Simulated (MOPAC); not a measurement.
Input for MOPAC: PM3 on NH, 2S+1 = 3, a point of a bond scan (R = 2.813 Å).

```
PM3 1SCF PRECISE CHARGE=0 UHF MS=1 THREADS=1
HN

N     -0.00000000 1    -0.00000000 1    -0.13023578 1
H      0.00000000 1     0.00000000 1     2.68285712 1
```

It printed:

```
*******************************************************************************
 **                                                                           **
 **                              MOPAC v23.2.5                                **
 **                                                                           **
 *******************************************************************************
 ** MOPAC's Digital Object Identifier: https://doi.org/10.5281/zenodo.6511958 **
 **                                                                           **
 ** Please cite the open-source release paper for use of this MOPAC version:  **
 ** J. E. Moussa and J. J. P. Stewart (2026)                                  **
 ** MOPAC: An open-source semiempirical molecular orbital program             **
 ** J. Open Source Softw., 11(119), 8025, https://doi.org/10.21105/joss.08025 **
 *******************************************************************************

                              PM3 CALCULATION RESULTS

 *******************************************************************************
 *  PM3        - The PM3 Hamiltonian to be used
 *  UHF        - UNRESTRICTED HARTREE-FOCK CALCULATION
 *
 *
 *
 *                 CHARGE ON SYSTEM = 0
 *
 *
 *
 *  MS=        - IN MECI, MAGNETIC COMPONENT OF SPIN =  1.0
 *  PRECISE    - TIGHTER CRITERIA TO BE USED
 *  1SCF       - DO 1 SCF AND THEN STOP
 *  THREADS=1  - MULTI-THREADING NOT USED
 *  T=         - A TIME OF 172800.0 SECONDS REQUESTED
 *  DUMP=N     - RESTART FILE WRITTEN EVERY 7200.0 SECONDS REQUESTED
 *******************************************************************************
PM3 1SCF PRECISE CHARGE=0 UHF MS=1 THREADS=1
 HN

   ATOM   CHEMICAL          X               Y               Z
  NUMBER   SYMBOL      (ANGSTROMS)     (ANGSTROMS)     (ANGSTROMS)

     1       N         -0.00000000  *  -0.00000000  *  -0.13023578  *
     2       H          0.00000000  *   0.00000000  *   2.68285712  *



          CARTESIAN COORDINATES

    NO.       ATOM           X           Y           Z

     1         N         -0.0000     -0.0000     -0.1302
     2         H          0.0000      0.0000      2.6829

  H: (PM3): J. J. P. STEWART, J. COMP. CHEM. 10, 209 (1989).
  N: (PM3): J. J. P. STEWART, J. COMP. CHEM. 10, 209 (1989).

           Empirical Formula: H N  =     2 atoms



      MOLECULAR POINT GROUP   :   C*v


          UHF CALCULATION, NO. OF ALPHA ELECTRONS =    4
                           NO. OF BETA  ELECTRONS =    2

 -------------------------------------------------------------------------------
 PM3 1SCF PRECISE CHARGE=0 UHF MS=1 THREADS=1
 HN



     1SCF WAS SPECIFIED, SO BFGS WAS NOT USED
     SCF FIELD WAS ACHIEVED


                              PM3 CALCULATION
                                                       MOPAC v23.2.5 Linux




          FINAL HEAT OF FORMATION =        164.83052 KCAL/MOL =     689.65090 KJ/MOL


          COSMO AREA              =         58.26 SQUARE ANGSTROMS
          COSMO VOLUME            =         36.21 CUBIC ANGSTROMS

          IONIZATION POTENTIAL    =         13.007254 EV
          ALPHA SOMO LUMO (EV)    =        -13.278  1.714
          BETA  SOMO LUMO (EV)    =        -13.007 -0.578
          NO. OF ALPHA ELECTRONS  =          4
          NO. OF BETA  ELECTRONS  =          2
          MOLECULAR WEIGHT        =         15.0146         POINT GROUP:  C*v

          MOLECULAR DIMENSIONS (Angstroms)

            Atom       Atom       Distance
            H     2    N     1     2.81309
            H     2    N     1     0.00000
            N     1    H     2     0.00000


          SCF CALCULATIONS        =          1





   ATOM   CHEMICAL          X               Y               Z
  NUMBER   SYMBOL      (ANGSTROMS)     (ANGSTROMS)     (ANGSTROMS)

     1       N         -0.00000000  *  -0.00000000  *  -0.13023578  *
     2       H          0.00000000  *   0.00000000  *   2.68285712  *

                             CARTESIAN COORDINATES

   1    N       -0.000000000    -0.000000000    -0.130235780
   2    H        0.000000000     0.000000000     2.682857120


           Empirical Formula: H N  =     2 atoms



      MOLECULAR POINT GROUP   :   C*v


          ALPHA EIGENVALUES
 -18.80264 -13.28164 -13.27783 -13.27783   1.71435


           BETA EIGENVALUES
 -15.46240 -13.00725  -0.57806  -0.57806  -0.57493


              NET ATOMIC CHARGES AND DIPOLE CONTRIBUTIONS

  ATOM NO.   TYPE          CHARGE      No. of ELECS.   s-Pop       p-Pop
    1          N          -0.000104        5.0001     1.99932     3.00078
    2          H           0.000104        0.9999     0.99990
 DIPOLE           X         Y         Z       TOTAL
 POINT-CHG.     0.000     0.000     0.001     0.001
 HYBRID        -0.000     0.000     0.009     0.009
 SUM           -0.000     0.000     0.011     0.011


          ATOMIC ORBITAL ELECTRON POPULATIONS

     Atom    s        px        py        pz
    1  N   1.99932   1.00000   1.00000   1.00078
    2  H   0.99990


                    (SZ)    =    1.000000
                    (S**2)  =    2.993620


          ATOMIC ORBITAL SPIN POPULATIONS

    Atom   Total    s     px     py     pz
         Atomic
    1  N  2.9961 -0.001  1.000  1.000  0.997
    2  H -0.9961 -0.996

 **********************
 *                    *
 * JOB ENDED NORMALLY *
 *                    *
 **********************




 == MOPAC DONE ==
```

The run finished. Its determinant has ⟨S²⟩ = 2.99, a mixture of spin states.

Cost: about 0.020 core-seconds (a rough figure).
